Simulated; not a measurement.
CoSi2 (fluorite or antifluorite type): measured values beside static-lattice DFT from the program (plane waves, PAW), each functional on its own relaxed cell.

Basis and source of the measured values:
- a, V: room temperature; as given in Ganesh Hegde, R. Chris Bowen, Applied Physics Letters (2014), arXiv:1405.1317
- ΔH_f: room temperature; 298 K; as given in Amanda Wang, Ryan Kingsbury, Matthew McDermott et al., Scientific Reports (2021), doi:10.1038/s41598-021-94550-5

```csv
quantity,measured,LDA,PBE,PBEsol,r²SCAN
a (Å),[?],5.274,5.360,5.313,5.315
V (Å³/atom),[?],12.23,12.83,12.50,12.51
ΔH_f (eV/atom),[?],-0.62,-0.46,-0.58,-0.40
```

Q: Some entries are withheld; supply them.

A: 
- a (Å), measured: 5.365
- V (Å³/atom), measured: 12.87
- ΔH_f (eV/atom), measured: -0.36

Where the basis is not the static lattice, differences also hold thermal and zero-point effects, which the calculations leave out.

All cells were relaxed under the symmetry of their starts (and spin orders); stability against distortions was not tested throughout. Rows with no word on spin ran without spin polarisation.

Potentials: the earlier of the program's two PAW sets. The files were generated under PBE; for other functionals the program regenerates the frozen cores, and for LDA and PBEsol the local potential too.

The program is a plane-wave DFT code.

Formation energies count from the lowest solids of the elements computed at the same level, not from gases.
